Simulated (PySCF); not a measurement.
**SiO: NMR shifts, electronic excitations and K edges in gas and solvents**

Aim: compute the NMR shifts, electronic excitations and K edges of SiO (`[O+]#[Si-]`), and see what a dielectric continuum does where one was used.

Programs: PySCF 2.14.0, with density-fitted response routines of our own. Each step states its level of theory. These are calculated values for one molecule, in the gas phase or a continuum, unless marked as measured. Atoms count from 0, in the outputs and in this text.

**The experiment to reproduce.**

NIST CCCBDB Release 22 (SRD 101), experimental dipoles reports, for the gas: dipole moment 3.088 D.

The results are compared with them further down.

### 1 The molecule as given

2 atoms, charge 0, multiplicity 1; geometry from: GFN2-xTB. The atoms were then displaced at random by about 0.01 Å, so the start is not that level's minimum.

Bonds of the start (Å): O0–Si1 1.53.

### 2 Geometry optimisation at PBE0-D3(BJ)/def2-SVP

What the job is given:

```
{"job": {"xc": "PBE0", "basis": "def2-SVP", "d3": "d3bj", "grid": 1, "shake": 0.01, "kind": "geom"}, "charge": 0, "multiplicity": 1}
O      0.776070    -0.028750     0.001710
Si    -0.758580    -0.000060    -0.013830
```

Started as:

```bash
$ OMP_NUM_THREADS=1 python probes_run.py task.json out
```

The driver reads the jobs from task.json and runs them one after another.

Output:

```text
step   0  E = -364.35767627  max force = 0.013041
step   1  E = -364.35029986  max force = 0.102530
step   2  E = -364.35659358  max force = 0.038421
step   3  E = -364.35779882  max force = 0.006736
step   4  E = -364.35784004  max force = 0.000614
step   5  E = -364.35784031  max force = 0.000147
optimisation converged
```

Run time: 1.9 s. Hardware: 1 thread of AMD EPYC 7B13, shared host; peak memory 0.25 GiB.

Along the way: (the energy doesn't fall at every step)

```
step  energy from step 0 (eV)  largest force component (eV/Å)
   0                   0.0000                          0.6706
   1                   0.2007                          5.2723
   2                   0.0295                          1.9757
   3                  -0.0033                          0.3464
   4                  -0.0045                          0.0316
   5                  -0.0045                          0.0076
```

The bond:

```
  bond  before (Å)  after (Å)  change (Å)
O0–Si1       1.535      1.523      -0.012
```

The end geometry stands in the next job.

```
                         at the end point           value
  point group (found at 0.08 Å tolerance)           Cinfv
rotational constants (GHz, main isotopes)  21.400, 21.400
                        dipole moment (D)            2.70
```

### 3 Nuclear shieldings: PBE0/pcSseg-1 in dichloromethane

What the job is given:

```
{"job": {"kind": "nmr", "xc": "PBE0", "basis": "pcSseg-1", "solvent": "dichloromethane", "pop": true}, "charge": 0, "multiplicity": 1}
O     -0.693810    -0.300544     0.062352
Si     0.711322     0.271712    -0.074446
```

With the program's defaults for keys left out, this is: GIAO PBE0/pcSseg-1 NMR shielding, non-relativistic, IEF-PCM dichloromethane.

Output:

```text
coarse grid: 2712 points
cycle   1  E = -364.2828700866  dE =  1.659e-01  |g| = 9.702e-01  |ddm| = 1.371e+00
cycle   2  E = -362.6185821161  dE =  1.664e+00  |g| = 2.588e+00  |ddm| = 2.058e+00
cycle   3  E = -364.4735921404  dE = -1.855e+00  |g| = 1.725e-01  |ddm| = 1.715e+00
cycle   4  E = -364.4816614278  dE = -8.069e-03  |g| = 1.287e-02  |ddm| = 1.663e-01
cycle   5  E = -364.4816854825  dE = -2.405e-05  |g| = 2.153e-03  |ddm| = 1.366e-02
cycle   6  E = -364.4816858101  dE = -3.276e-07  |g| = 2.671e-04  |ddm| = 1.006e-03
final grid: 23136 points
cycle   7  E = -364.5037779932  dE =  8.962e-06  |g| = 9.188e-03  |ddm| = 7.044e-03
cycle   8  E = -364.5037038016  dE =  7.419e-05  |g| = 2.159e-02  |ddm| = 1.489e-02
cycle   9  E = -364.5037934428  dE = -8.964e-05  |g| = 3.753e-04  |ddm| = 1.091e-02
cycle  10  E = -364.5037934740  dE = -3.120e-08  |g| = 1.430e-05  |ddm| = 2.660e-04
cycle  11  E = -364.5037934740  dE = -3.649e-11  |g| = 6.777e-06  |ddm| = 1.433e-05
converged SCF energy = -364.5037934740

GIAO shielding tensors (ppm)
atom      isotropic    diamagn.    paramagn.     s11        s22        s33       span
  0 O     -219.852     396.915    -616.767   -536.670   -536.661    413.775    950.445
  1 Si     244.116     878.877    -634.761    -72.445    -72.445    877.237    949.682
```

Wall time 1.3 s (1 thread of AMD EPYC 7B13, shared host); peak memory 0.27 GiB.

Shifts follow as δ = σ(reference) − σ, with reference shieldings (ppm) from runs at the same level and on the same kind of geometry: ²⁹Si TMS 351.8, ¹⁷O H2O 342.0. The references are single molecules in the same continuum, so shifts against H2O, NH3, PH3, H3PO4 or CFCl3 are not on the usual liquid scales and can be off by tens of ppm.

```
atoms          environment  σ (ppm)  δ (ppm)
   O0  oxygen bonded to Si   -219.9    561.9
  Si1  silicon bonded to O    244.1    107.7
```

Charges from the same density, by scheme (e):

```
atoms  Mulliken    IAO  Hirshfeld  ESP fit
   O0     -0.62  -0.76      -0.45    -0.52
  Si1      0.62   0.76       0.45     0.52
```

Mayer bond orders: O0–Si1 2.08.

### 4 NMR shieldings: PBE0/pcSseg-1 in dimethylsulfoxide

What the job is given:

```
{"job": {"kind": "nmr", "xc": "PBE0", "basis": "pcSseg-1", "solvent": "dimethylsulfoxide", "pop": false}, "charge": 0, "multiplicity": 1}
O     -0.693810    -0.300544     0.062352
Si     0.711322     0.271712    -0.074446
```

Method: GIAO PBE0/pcSseg-1 NMR shielding, non-relativistic, IEF-PCM dimethylsulfoxide.

Output:

```text
coarse grid: 2712 points
cycle   1  E = -364.2878231340  dE =  1.610e-01  |g| = 9.661e-01  |ddm| = 1.371e+00
cycle   2  E = -362.7360858004  dE =  1.552e+00  |g| = 2.531e+00  |ddm| = 2.003e+00
cycle   3  E = -364.4753624717  dE = -1.739e+00  |g| = 1.704e-01  |ddm| = 1.657e+00
cycle   4  E = -364.4829768412  dE = -7.614e-03  |g| = 1.282e-02  |ddm| = 1.597e-01
cycle   5  E = -364.4830002049  dE = -2.336e-05  |g| = 2.083e-03  |ddm| = 1.233e-02
cycle   6  E = -364.4830004696  dE = -2.648e-07  |g| = 3.229e-04  |ddm| = 9.350e-04
final grid: 23136 points
cycle   7  E = -364.5050965346  dE =  7.684e-06  |g| = 8.761e-03  |ddm| = 6.824e-03
cycle   8  E = -364.5050325045  dE =  6.403e-05  |g| = 2.021e-02  |ddm| = 1.394e-02
cycle   9  E = -364.5051104964  dE = -7.799e-05  |g| = 3.448e-04  |ddm| = 1.015e-02
cycle  10  E = -364.5051105223  dE = -2.589e-08  |g| = 1.382e-05  |ddm| = 2.410e-04
cycle  11  E = -364.5051105223  dE = -3.166e-11  |g| = 6.742e-06  |ddm| = 1.316e-05
converged SCF energy = -364.5051105223

GIAO shielding tensors (ppm)
atom      isotropic    diamagn.    paramagn.     s11        s22        s33       span
  0 O     -209.340     397.279    -606.619   -520.961   -520.952    413.893    934.855
  1 Si     247.656     878.765    -631.109    -67.103    -67.102    877.172    944.275
```

It took 0.47 s on 1 thread of AMD EPYC 7B13, shared host; peak memory 0.27 GiB.

This run: δ O0 552.4, Si1 104.1 ppm.

### 5 Excited states and response: B3LYP/def2-SVPD

What the job is given:

```
{"job": {"kind": "uv", "xc": "B3LYP", "basis": "def2-SVPD", "dynamic": true, "nstates": 6, "ntriplets": 0}, "charge": 0, "multiplicity": 1}
O     -0.693810    -0.300544     0.062352
Si     0.711322     0.271712    -0.074446
```

Method: TDDFT B3LYP/def2-SVPD, vertical, gas phase, core orbitals frozen in the response.

Output:

```text
coarse grid: 2712 points
cycle   1  E = -364.2977665269  dE =  2.206e-01  |g| = 1.010e+00  |ddm| = 1.492e+00
cycle   2  E = -360.6689974573  dE =  3.629e+00  |g| = 3.367e+00  |ddm| = 3.135e+00
cycle   3  E = -364.5352937908  dE = -3.866e+00  |g| = 9.331e-02  |ddm| = 2.738e+00
cycle   4  E = -364.5392667100  dE = -3.973e-03  |g| = 5.773e-02  |ddm| = 3.331e-01
cycle   5  E = -364.5401619688  dE = -8.953e-04  |g| = 2.411e-02  |ddm| = 6.804e-02
cycle   6  E = -364.5402734804  dE = -1.115e-04  |g| = 9.182e-03  |ddm| = 1.060e-02
cycle   7  E = -364.5402926165  dE = -1.914e-05  |g| = 1.030e-04  |ddm| = 6.615e-03
cycle   8  E = -364.5402926193  dE = -2.734e-09  |g| = 5.243e-05  |ddm| = 2.124e-04
final grid: 23136 points
cycle   9  E = -364.5943441596  dE = -1.383e-06  |g| = 2.732e-03  |ddm| = 8.439e-03
cycle  10  E = -364.5943323685  dE =  1.179e-05  |g| = 7.946e-03  |ddm| = 6.433e-03
cycle  11  E = -364.5943456607  dE = -1.329e-05  |g| = 1.748e-04  |ddm| = 5.170e-03
cycle  12  E = -364.5943456694  dE = -8.724e-09  |g| = 3.398e-05  |ddm| = 3.013e-04
cycle  13  E = -364.5943456697  dE = -2.691e-10  |g| = 7.737e-06  |ddm| = 4.301e-05
converged SCF energy = -364.5943456697

Static polarisability (au): isotropic 29.388, principal 27.196 27.196 33.772

Singlet excitations
state   eV       nm        f      main configurations
  1   5.3355    232.4   0.00000   H-1->L 0.47, H-2->L+1 0.47
  2   5.4832    226.1   0.05658   H->L 0.82, H->L+1 0.14
  3   5.4832    226.1   0.05658   H->L+1 0.82, H->L 0.14
  4   5.5764    222.3   0.00000   H-2->L+1 0.29, H-1->L 0.29, H-2->L 0.21
  5   5.5764    222.3   0.00000   H-1->L+1 0.29, H-2->L 0.29, H-2->L+1 0.21
  6   7.3759    168.1   0.01614   H-2->L 0.31, H-1->L+1 0.31, H->L+2 0.28
```

Run time: 0.71 s. Hardware: 1 thread of AMD EPYC 7B13, shared host; peak memory 0.27 GiB.

The orbitals next to the gap, with their largest atomic shares:

```
orbital      eV              atoms
 HOMO−3  -12.06  O0 60 %, Si1 40 %
 HOMO−2   -9.26  O0 79 %, Si1 21 %
 HOMO−1   -9.26  O0 79 %, Si1 21 %
   HOMO   -8.68  Si1 56 %, O0 44 %
   LUMO   -2.25  Si1 75 %, O0 25 %
 LUMO+1   -2.25  Si1 75 %, O0 25 %
 LUMO+2    0.43  Si1 76 %, O0 24 %
```

With each of the 6 states as a Gaussian band of 0.4 eV half-width at 1/e, the curve within the window shown has maxima at 227 nm (ε 4,600), 169 nm (ε 650) L/(mol cm). Beyond the last state computed it falls off for lack of states. The curve at chosen wavelengths:

```
 nm  ε (L/mol/cm)
162           372
166           602
170           638
174           468
178           250
182           102
186            33
190            13
194            24
198            90
202           279
206           695
210          1410
214          2383
218          3417
222          4226
226          4576
230          4396
234          3793
238          2970
242          2133
246          1416
250           877
254           510
258           280
262           146
```

Further results of this job:

```
           property  computed  measured
  dipole moment (D)      3.24      3.09
polarisability (Å³)      4.35         –
 HOMO–LUMO gap (eV)      6.43         –
      −ε(HOMO) (eV)      8.68         –
C6 with itself (au)       261         –
```

Measured: gas; NIST CCCBDB Release 22 (SRD 101), experimental dipoles.

### 6 Excited states and response: B3LYP/def2-SVPD in dichloromethane

What the job is given:

```
{"job": {"kind": "uv", "xc": "B3LYP", "basis": "def2-SVPD", "solvent": "dichloromethane", "nstates": 6, "ntriplets": 0}, "charge": 0, "multiplicity": 1}
O     -0.693810    -0.300544     0.062352
Si     0.711322     0.271712    -0.074446
```

Level: TDDFT B3LYP/def2-SVPD, vertical, IEF-PCM dichloromethane (non-equilibrium linear response), core orbitals frozen in the response.

Output:

```text
coarse grid: 2712 points
cycle   1  E = -364.3341009070  dE =  1.843e-01  |g| = 9.773e-01  |ddm| = 1.492e+00
cycle   2  E = -362.0757766822  dE =  2.258e+00  |g| = 2.863e+00  |ddm| = 2.724e+00
cycle   3  E = -364.5416326174  dE = -2.466e+00  |g| = 1.486e-01  |ddm| = 2.238e+00
cycle   4  E = -364.5486166894  dE = -6.984e-03  |g| = 1.263e-02  |ddm| = 2.828e-01
cycle   5  E = -364.5486609891  dE = -4.430e-05  |g| = 1.803e-03  |ddm| = 2.994e-02
cycle   6  E = -364.5486615895  dE = -6.003e-07  |g| = 3.033e-04  |ddm| = 2.532e-03
final grid: 23136 points
cycle   7  E = -364.6027079125  dE = -6.677e-07  |g| = 3.475e-03  |ddm| = 8.043e-03
cycle   8  E = -364.6026932067  dE =  1.471e-05  |g| = 9.151e-03  |ddm| = 7.752e-03
cycle   9  E = -364.6027103465  dE = -1.714e-05  |g| = 1.071e-04  |ddm| = 5.957e-03
cycle  10  E = -364.6027103497  dE = -3.151e-09  |g| = 2.626e-05  |ddm| = 2.504e-04
cycle  11  E = -364.6027103498  dE = -1.547e-10  |g| = 5.292e-06  |ddm| = 3.935e-05
converged SCF energy = -364.6027103498

Static polarisability (au): isotropic 35.253, principal 32.515 32.517 40.726

Singlet excitations
state   eV       nm        f      main configurations
  1   5.6630    218.9   0.08151   H->L 0.93
  2   5.6630    218.9   0.08151   H->L+1 0.93
  3   5.6985    217.6   0.00000   H-1->L 0.50, H-2->L+1 0.50
  4   5.9133    209.7   0.00000   H-2->L+1 0.39, H-1->L 0.39, H-2->L 0.11
  5   5.9134    209.7   0.00000   H-2->L 0.39, H-1->L+1 0.39, H-2->L+1 0.11
  6   7.5914    163.3   0.02052   H-1->L+1 0.33, H-2->L 0.33, H->L+2 0.27
```

Wall time 0.6 s (1 thread of AMD EPYC 7B13, shared host); peak memory 0.27 GiB.

In short: HOMO -8.65 eV, LUMO -2.05 eV; lowest singlet 5.66 eV.

### 7 Ultraviolet spectrum: B3LYP/def2-SVPD in dimethylsulfoxide

What the job is given:

```
{"job": {"kind": "uv", "xc": "B3LYP", "basis": "def2-SVPD", "solvent": "dimethylsulfoxide", "nstates": 6, "ntriplets": 0}, "charge": 0, "multiplicity": 1}
O     -0.693810    -0.300544     0.062352
Si     0.711322     0.271712    -0.074446
```

Method: TDDFT B3LYP/def2-SVPD, vertical, IEF-PCM dimethylsulfoxide (non-equilibrium linear response), core orbitals frozen in the response.

Output:

```text
coarse grid: 2712 points
cycle   1  E = -364.3391830234  dE =  1.792e-01  |g| = 9.733e-01  |ddm| = 1.492e+00
cycle   2  E = -362.2187478736  dE =  2.120e+00  |g| = 2.808e+00  |ddm| = 2.689e+00
cycle   3  E = -364.5433671347  dE = -2.325e+00  |g| = 1.494e-01  |ddm| = 2.193e+00
cycle   4  E = -364.5500914255  dE = -6.724e-03  |g| = 1.207e-02  |ddm| = 2.727e-01
cycle   5  E = -364.5501279503  dE = -3.652e-05  |g| = 1.468e-03  |ddm| = 2.596e-02
cycle   6  E = -364.5501283540  dE = -4.037e-07  |g| = 1.423e-04  |ddm| = 2.355e-03
final grid: 23136 points
cycle   7  E = -364.6041749371  dE = -1.392e-06  |g| = 2.830e-03  |ddm| = 8.055e-03
cycle   8  E = -364.6041657019  dE =  9.235e-06  |g| = 7.299e-03  |ddm| = 6.148e-03
cycle   9  E = -364.6041765416  dE = -1.084e-05  |g| = 1.046e-04  |ddm| = 4.755e-03
cycle  10  E = -364.6041765445  dE = -2.963e-09  |g| = 2.568e-05  |ddm| = 2.453e-04
cycle  11  E = -364.6041765447  dE = -1.492e-10  |g| = 4.960e-06  |ddm| = 3.934e-05
converged SCF energy = -364.6041765447

Static polarisability (au): isotropic 36.339, principal 33.544 33.545 41.927

Singlet excitations
state   eV       nm        f      main configurations
  1   5.6979    217.6   0.08533   H->L 0.85, H->L+1 0.11
  2   5.6979    217.6   0.08534   H->L+1 0.85, H->L 0.11
  3   5.7653    215.1   0.00000   H-1->L+1 0.50, H-2->L 0.50
  4   5.9767    207.4   0.00000   H-2->L 0.29, H-1->L+1 0.29, H-1->L 0.21
  5   5.9767    207.4   0.00000   H-1->L 0.29, H-2->L+1 0.29, H-2->L 0.21
  6   7.6345    162.4   0.01922   H-2->L+1 0.33, H-1->L 0.33, H->L+2 0.27
```

Run time: 0.62 s. Hardware: 1 thread of AMD EPYC 7B13, shared host; peak memory 0.27 GiB.

In short: HOMO -8.65 eV, LUMO -2.02 eV; lowest singlet 5.70 eV.

### 8 K-edge absorption: BHandHLYP/def2-SVPD+aug-pcX-1

What the job is given:

```
{"job": {"kind": "xas", "xc": "BHandHLYP", "basis": {"default": "aug-pcX-1", "H": "pcseg-1", "Si": "def2-SVPD"}}, "charge": 0, "multiplicity": 1}
O     -0.693810    -0.300544     0.062352
Si     0.711322     0.271712    -0.074446
```

Method: core-valence-separated TDA BHandHLYP/aug-pcX-1 H:pcseg-1 Si:def2-SVPD, K edges, non-relativistic, gas phase.

Output:

```text
coarse grid: 2712 points
cycle   1  E = -364.3499246290  dE =  9.901e-02  |g| = 9.316e-01  |ddm| = 1.388e+00
cycle   2  E = -363.1647676745  dE =  1.185e+00  |g| = 2.385e+00  |ddm| = 2.081e+00
cycle   3  E = -364.5437291659  dE = -1.379e+00  |g| = 6.627e-02  |ddm| = 1.576e+00
cycle   4  E = -364.5454445196  dE = -1.715e-03  |g| = 2.209e-02  |ddm| = 1.559e-01
cycle   5  E = -364.5455617614  dE = -1.172e-04  |g| = 4.094e-03  |ddm| = 2.002e-02
cycle   6  E = -364.5455667153  dE = -4.954e-06  |g| = 4.101e-04  |ddm| = 5.492e-03
final grid: 23136 points
cycle   7  E = -364.5774715279  dE = -1.492e-05  |g| = 1.766e-03  |ddm| = 4.177e-03
cycle   8  E = -364.5774705040  dE =  1.024e-06  |g| = 2.812e-03  |ddm| = 2.453e-03
cycle   9  E = -364.5774719367  dE = -1.433e-06  |g| = 2.671e-04  |ddm| = 1.773e-03
cycle  10  E = -364.5774719521  dE = -1.542e-08  |g| = 3.452e-05  |ddm| = 1.845e-04
cycle  11  E = -364.5774719525  dE = -3.246e-10  |g| = 5.504e-06  |ddm| = 5.310e-05
converged SCF energy = -364.5774719525

O K edge
   eV          f      from atoms
  528.582   0.03252   O0
  528.582   0.03252   O0
  532.628   0.00868   O0
  534.004   0.00675   O0
  535.589   0.00603   O0
  535.799   0.00000   O0
  535.799   0.00000   O0
  535.816   0.00432   O0
```

Run time: 0.39 s. Hardware: 1 thread of AMD EPYC 7B13, shared host; peak memory 0.27 GiB.

### 9 Run by run: NMR shifts

Shifts (ppm), with basis size and wall time:

```
                               run     O0    Si1  functions    time
  PBE0/pcSseg-1 in dichloromethane  561.9  107.7         41   1.3 s
PBE0/pcSseg-1 in dimethylsulfoxide  552.4  104.1         41  0.47 s
```

The continuum's effect on the ground state:

```
          solvent      ε  polarisation energy (Eh)  μ (D)
  dichloromethane   8.93                   -0.0091   3.60
dimethylsulfoxide  46.83                   -0.0109   3.72
```

### 10 Side by side: electronic excitations

Excitations and ground-state properties, with basis size and wall time:

```
                                 run  lowest singlet (eV)  brightest (eV)      f  gap (eV)  α (Å³)  μ (D)  functions    time
                     B3LYP/def2-SVPD                 5.34            5.48  0.057      6.43    4.35   3.24         47  0.71 s
  B3LYP/def2-SVPD in dichloromethane                 5.66            5.66  0.082      6.60    5.22   4.05         47   0.6 s
B3LYP/def2-SVPD in dimethylsulfoxide                 5.70            5.70  0.085      6.63    5.38   4.19         47  0.62 s
```

The continuum's effect on the ground state:

```
          solvent      ε  polarisation energy (Eh)  μ (D)
  dichloromethane   8.93                   -0.0101   4.05
dimethylsulfoxide  46.83                   -0.0122   4.19
```

### 11 Outcome

```
                                                quantity                                                  value
                                             point group                                                  Cinfv
                    rotational constants (main isotopes)                                       21.40, 21.40 GHz
 ¹⁷O shifts against H2O (PBE0/pcSseg-1, dichloromethane)                                              561.9 ppm
²⁹Si shifts against TMS (PBE0/pcSseg-1, dichloromethane)                                              107.7 ppm
                        lowest singlet (B3LYP/def2-SVPD)                            5.34 eV (232 nm), f = 0.000
                brightest single state of those computed                            state 2, 5.48 eV, f = 0.057
                                                O K edge  first line 528.58 eV, strongest 528.58 eV (f = 0.033)
                                range of the shift of O0                                     552.4 to 561.9 ppm
                             range of the lowest singlet                                        5.34 to 5.70 eV
```

Relaxing lowered the energy by 0.004 eV in 5 steps; the close pair that moved most is O0–Si1, from 1.535 to 1.523 Å. The first singlet state (HOMO−1→LUMO 0.47, HOMO−2→LUMO+1 0.47) lies at 5.34 eV and is dark; of the 6 states computed, the strongest absorption comes from states 2 to 3 together at 5.48 eV. The dipole moment, 3.24 D, compares with 3.09 D measured. At the O edge the strongest single line lifts a 1s electron of O0 into LUMO+1 (weight 0.88), and it is the first line. Absolute edge energies from this method are off by several eV; spacings are better. In ppm, O0 moves most: its shift spreads over 9.5 ppm, from 552.4 (PBE0/pcSseg-1 in dimethylsulfoxide) to 561.9 (PBE0/pcSseg-1 in dichloromethane). The continuum holds electrostatics alone: no hydrogen bonds to the solvent, and the gas-phase geometry is kept. The lowest singlet runs from 5.34 eV (B3LYP/def2-SVPD) to 5.70 eV (B3LYP/def2-SVPD in dimethylsulfoxide), while the orbital gap spans 6.43 to 6.63 eV. The lowest state need not be the same one in every run.
